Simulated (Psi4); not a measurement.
# B3LYP/cc-pVTZ run of ClF (SMILES FCl)

Aim: the vertical singlet–triplet gap of ClF at B3LYP/cc-pVTZ, from 2 runs. 

The results are computed with Psi4 1.11.

1 further run of the same task is left out (it didn't finish).

**Measured values to compare with.**

NIST CCCBDB quotes, for the gas: dipole moment 0.88 D.

The results are compared with them further down.

### Step 1. Starting point

ClF has 2 atoms, charge 0, and is taken as a singlet. As SMILES, `FCl`. The coordinates come from a PBE0-D4/def2-TZVP relaxation.

Bond lengths: F1–Cl2 1.620 Å.

### Step 2. Energy and forces at B3LYP/cc-pVTZ

Contents of clf.xyz:

```xyz
2
ClF
F      0.000000     0.000000     0.031290
Cl     0.000000     0.000000     1.650960
```

Contents of run.py:

```python
import psi4

psi4.set_memory(2200000000)
psi4.set_num_threads(1)
psi4.set_output_file('psi4.out', False)

with open('clf.xyz') as f:
    atoms = ''.join(f.readlines()[2:])
m = psi4.geometry('0 1\n' + atoms + 'symmetry c1')

options = {'puream': True, 'e_convergence': 1e-09, 'd_convergence': 1e-08, 'scf_type': 'pk', 'dft_radial_points': 99, 'dft_spherical_points': 590}
psi4.set_options(options)

energy_value = psi4.gradient("b3lyp/cc-pVTZ", molecule=m)
print('gradient / Eh bohr^-1')
print(energy_value.np.round(6))
```

The run is started by

```sh
$ python run.py
```

psi4.out, shortened:

```text
[...]
  Running in c1 symmetry.
[...]
  Nuclear repulsion =   49.988030421326577
[...]
  Multiplicity = 1
[...]
  Nalpha       = 13
  Nbeta        = 13
[...]
    Number of basis functions: 64
[...]
   @RKS iter   1:  -560.00870312356744   -1.17628e-01   4.53991e-03 DIIS/ADIIS
[...]
   @RKS iter   9:  -560.03106891349591   -2.27374e-12   3.61981e-09 DIIS
[...]
    Orbital Energies [Eh]
    ---------------------
    Doubly Occupied:
       1A   -101.643735     2A    -24.736549     3A     -9.543569
       4A     -7.312962     5A     -7.294876     6A     -7.294876
       7A     -1.249371     8A     -0.837431     9A     -0.542520
      10A     -0.493598    11A     -0.493598    12A     -0.333203
      13A     -0.333203
[...]
  @RKS Final Energy:  -560.03106891349591
   => Energetics <=
    Nuclear Repulsion Energy =             49.9880304213265774
    One-Electron Energy =                -873.6216051755059198
    Two-Electron Energy =                 294.7647441315012315
    DFT Exchange-Correlation Energy =     -31.1622382908177329
    Empirical Dispersion Energy =           0.0000000000000000
    VV10 Nonlocal Energy =                  0.0000000000000000
    Total Energy =                       -560.0310689134959148
[...]
 Multipole Moments:
 ------------------------------------------------------------------------------------
     Multipole            Electronic (a.u.)      Nuclear  (a.u.)        Total (a.u.)
 ------------------------------------------------------------------------------------
 L = 1.  Multiply by 2.5417464519 to convert [e a0] to [Debye]
 Dipole X            :         -0.0000000            0.0000000           -0.0000000
 Dipole Y            :          0.0000000            0.0000000            0.0000000
 Dipole Z            :         -0.1106946            0.4680760            0.3573814
 Magnitude           :                                                    0.3573814
[...]
  -Total Gradient:
     Atom            X                  Y                   Z
    ------   -----------------  -----------------  -----------------
       1       -0.000000000000     0.000000000000     0.016063122668
       2        0.000000000000    -0.000000000000    -0.016060346007
[...]
```

Standard output:

```text
gradient / Eh bohr^-1
[[-0.        0.        0.016063]
 [ 0.       -0.       -0.01606 ]]
```

Wall time 22 s (1 thread of Intel Xeon at 2.50GHz (Skylake/Cascade Lake), shared host); peak memory 0.63 GiB.

### Step 3. The triplet

Contents of clf.dat:

```
memory 2200 MB

molecule molecule1 {
  0 3
  F      0.00000000     0.00000000     0.05912953
  Cl     0.00000000     0.00000000     3.11986224
  units au
  symmetry c1
  no_reorient
  no_com
}

set globals {
  basis cc-pVTZ
  reference uks
  puream true
  e_convergence 1e-09
  d_convergence 1e-08
  scf_type pk
  dft_radial_points 99
  dft_spherical_points 590
  maxiter 100
}

E, wfn = gradient("b3lyp", return_wfn=True)
```

The run is started by

```sh
$ psi4 clf.dat clf.out -n 1
```

clf.out, shortened:

```text
[...]
  Running in c1 symmetry.
[...]
  Nuclear repulsion =   49.988030480453162
[...]
  Multiplicity = 3
[...]
  Nalpha       = 14
  Nbeta        = 12
[...]
    Number of basis functions: 64
[...]
   @UKS iter   1:  -559.87174437008559    1.93311e-02   5.82182e-03 DIIS/ADIIS
[...]
   @UKS iter  12:  -559.91379888457948   -1.81899e-12   1.19571e-09 DIIS
[...]
   @S^2 Observed:                2.005250602E+00
[...]
  @UKS Final Energy:  -559.91379888457948
   => Energetics <=
    Nuclear Repulsion Energy =             49.9880304804531619
    One-Electron Energy =                -873.5822096054089343
    Two-Electron Energy =                 294.8647472833302459
    DFT Exchange-Correlation Energy =     -31.1843670429538591
    Empirical Dispersion Energy =           0.0000000000000000
    VV10 Nonlocal Energy =                  0.0000000000000000
    Total Energy =                       -559.9137988845793643
[...]
 Multipole Moments:
 ------------------------------------------------------------------------------------
     Multipole            Electronic (a.u.)      Nuclear  (a.u.)        Total (a.u.)
 ------------------------------------------------------------------------------------
 L = 1.  Multiply by 2.5417464519 to convert [e a0] to [Debye]
 Dipole X            :          0.0000000            0.0000000            0.0000000
 Dipole Y            :         -0.0000000            0.0000000           -0.0000000
 Dipole Z            :        -53.2479766           53.5698238            0.3218472
 Magnitude           :                                                    0.3218472
[...]
  -Total Gradient:
     Atom            X                  Y                   Z
    ------   -----------------  -----------------  -----------------
       1       -0.000000000000    -0.000000000000     0.164269994982
       2        0.000000000000    -0.000000000000    -0.164266692368
[...]
```

Wall time 26 s (1 thread of Intel Xeon at 2.50GHz (Skylake/Cascade Lake), shared host); peak memory 0.63 GiB.

### Step 4. What came out

At B3LYP/cc-pVTZ:

```
                                        quantity          value
                           singlet: total energy  -560.03107 Eh
                          singlet: dipole moment         0.91 D
                            singlet: HOMO energy       -9.07 eV
                            singlet: LUMO energy       -3.15 eV
                          singlet: HOMO–LUMO gap        5.92 eV
               singlet: largest force on an atom     0.826 eV/Å
                           triplet: total energy  -559.91380 Eh
                          triplet: dipole moment         0.82 D
     triplet: HOMO energy (highest over α and β)       -5.86 eV
                                   triplet: ⟨S²⟩          2.005
               triplet: largest force on an atom     8.447 eV/Å
vertical energy of the triplet above the singlet       3.191 eV
```

**Reading.** At this shape the triplet lies 3.19 eV (74 kcal/mol) above the singlet. The largest force (singlet) is 0.83 eV/Å: the shape isn't a stationary point for this species at this level. At B3LYP/cc-pVTZ: The measured dipole moment is 0.88 D (NIST CCCBDB); the computed value is 0.03 D (3 %) too high.
